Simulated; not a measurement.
# AlBH (quartet): trial inputs and their diagnosis at distance B1–Al2 = 1.513 Å

4 inputs are run for AlBH (quartet) as typed; the log has to tell whether the result can be used and what must change.

The runs use an electronic-structure code, Gaussian basis; the settings change from run to run.

16 further runs of the same task are left out: 1 for a known fault of the program, 10 that didn't finish, 5 set aside as unsound or not needed.

## 1. The geometry

The geometry derives from a PBE0/def2-TZVP stationary point (not a proven minimum). One bond is set to the value named and the two fragments are kept rigid.

3 atoms, charge 0, spin multiplicity 4.

Atoms are counted from 1 here; the program's logs count them from 0.

Bond lengths: B1–Al2 1.513 Å, Al2–H3 1.577 Å. Angles: B1–Al2–H3 180.0°.

Coordinates:

```xyz
3

B     0.00000    0.00000   -1.53433
Al    0.00000    0.00000   -0.02133
H     0.00000    0.00000    1.55567
```

## 2. Attempt 1

in.yaml reads:

```yaml
crystal:
  periodic: [false, false, false]
  atoms:
    - {symbol: B, position_ang: [0.000000, 0.000000, -1.534333]}
    - {symbol: Al, position_ang: [0.000000, 0.000000, -0.021333]}
    - {symbol: H, position_ang: [0.000000, 0.000000, 1.555667]}
basis:
  gaussian: {orbitals: STO-3G}
magnetization: {spin_polarized: false, initial_magnetization: 3}
correlation: {active_space: {window: {electrons: 5, orbitals: 5}, places: [1, 2]}}
```

On the command line:

```sh
dft run in.yaml --threads 1 --pin off --events-out ev --progress --plain --max-ram 2393MiB
```

What it wrote:

```text
Error: invalid value for `correlation.active_space`: name one of window, places and ras
```

Wall time 0.03 s (1 thread of Arm Neoverse N1, shared host).

Diagnosis: The run was refused. The active space is defined twice. Cure: keep one definition.

## 3. Attempt 2

in.yaml reads:

```yaml
crystal:
  periodic: [false, false, false]
  atoms:
    - {symbol: B, position_ang: [0.000000, 0.000000, -1.534333]}
    - {symbol: Al, position_ang: [0.000000, 0.000000, -0.021333]}
    - {symbol: H, position_ang: [0.000000, 0.000000, 1.555667]}
basis:
  gaussian: {orbitals: aug-cc-pVDZ}
magnetization: {spin_polarized: false, initial_magnetization: 3}
hamiltonian: {xc: r2scan}
correlation: {active_space: {window: {electrons: 5, orbitals: 5}}}
scf: {lower_state_search: off}
```

The command is unchanged.

What it wrote:

```text
Error: invalid value for `correlation.active_space`: it starts from restricted Hartree–Fock orbitals; set hamiltonian.xc: hf without magnetization.spin_polarized
```

It took 0.03 s on 1 thread of Arm Neoverse N1, shared host.

What is wrong: The run was refused. An active space is asked on a functional's orbitals. Cure: start from Hartree-Fock.

## 4. Attempt 3

in.yaml reads:

```yaml
crystal:
  periodic: [false, false, false]
  atoms:
    - {symbol: B, position_ang: [0.000000, 0.000000, -1.534333]}
    - {symbol: Al, position_ang: [0.000000, 0.000000, -0.021333]}
    - {symbol: H, position_ang: [0.000000, 0.000000, 1.555667]}
basis:
  gaussian: {orbitals: cc-pVDZ}
magnetization: {spin_polarized: false, initial_magnetization: 3}
hamiltonian: {xc: {name: PBE}}
correlation: {method: mp2, frozen_orbitals: {B: 0}}
```

The command is unchanged.

What it wrote:

```text
Functional definition: PBE
  name "PBE"
  cite "Perdew, Burke & Ernzerhof, Phys. Rev. Lett. 77, 3865 (1996) doi:10.1103/PhysRevLett.77.3865"
  parent pbe
  parameter kappa = 0.804
  parameter beta = 0.06672455060314922
  exchange = pbe_x(kappa = kappa, mu = beta*pi^2/3)
  correlation = pbe_c(beta = beta)
Error: "frozen_orbitals" has no count for Al
```

Run time: 0.06 s. Hardware: 1 thread of Arm Neoverse N1, shared host.

**Diagnosis.** The run was refused. The frozen-orbital counts are incomplete or too large. To mend it, leave frozen_orbitals out, or give each element a count that its core has.

## 5. Attempt 4

in.yaml reads:

```yaml
crystal:
  periodic: [false, false, false]
  atoms:
    - {symbol: B, position_ang: [0.000000, 0.000000, -1.534333]}
    - {symbol: Al, position_ang: [0.000000, 0.000000, -0.021333]}
    - {symbol: H, position_ang: [0.000000, 0.000000, 1.555667]}
basis:
  gaussian: {orbitals: STO-3G, fitting: {mean_field: def2-universal-jkfit}}
magnetization: {spin_polarized: false, initial_magnetization: 3}
correlation: {method: fic_nevpt4_sd, electrons: valence, active_space: {window: {electrons: 5, orbitals: 8}, states: [{multiplicity: 4, weights: [1, 1]}], root: 1}}
```

Same command.

What it wrote:

```text
Functional definition: HF
  name "HF"
  cite "Fock, Z. Phys. 61, 126 (1930) doi:10.1007/BF01340294"
  parent pbe
  exchange = exact_x
  correlation = 0
221 factors; integrals over basis functions are off by at most 7.0e-3 eV
mean field evaluation 1: about -7172.8389 eV, gradient 1.1e1 eV
mean field evaluation 2: about -7174.1711 eV, gradient 4.7e0 eV
mean field evaluation 4: about -7174.5910 eV, gradient 5.2e-1 eV
mean field evaluation 8: about -7174.5965 eV, gradient 4.8e-7 eV
mean field -7174.59649813 eV, -263.6615581903 hartree, gradient 4.8e-7 eV, S^2 3.750000; 0 other end points of the search recorded, 0 dependent functions left out
reference -7174.59649813 eV, -263.6615581903 hartree; 11, 8 occupied and 4, 7 virtual orbitals, 221 factors
state -7175.60229864 eV, -263.6985206770 hartree
state -7169.44341611 eV, -263.4721859186 hartree
state -7175.60229864 eV, -263.6985206770 hartree; corrected -7176.16947223 eV, -263.7193639222 hartree
state -7169.44341611 eV, -263.4721859186 hartree; corrected -7170.21120330 eV, -263.5004015776 hartree
WARN: part of the search for orbitals was left unfinished (see `second_try_failure`), so a lower minimum may have been missed
WARN: the results are in doubt because the search for orbitals is unfinished: gradient 6.4e-3 eV, tolerance 4.2e-6 eV
WARN: the results are in doubt because the orbitals' stability test didn't confirm a minimum
Total energy: -7170.21120330 eV, -263.5004015776 hartree
In doubt: the search for orbitals is unfinished: gradient 6.4e-3 eV, tolerance 4.2e-6 eV
In doubt: the orbitals' stability test didn't confirm a minimum
```

It took 44 s on 1 thread of Arm Neoverse N1, shared host.

What is wrong: The run did not converge.

## 6. Summary

```
attempt                    level          ended                                                  cause    time
      1       CASSCF(5,5)/STO-3G        refused                      the active space is defined twice  0.03 s
      2  CASSCF(5,5)/aug-cc-pVDZ        refused    an active space is asked on a functional's orbitals  0.03 s
      3              MP2/cc-pVDZ        refused  the frozen-orbital counts are incomplete or too large  0.06 s
      4   NEVPT4(SD)(5,8)/STO-3G  not converged                                            see the log    44 s
```

3 refused, 1 not converged.
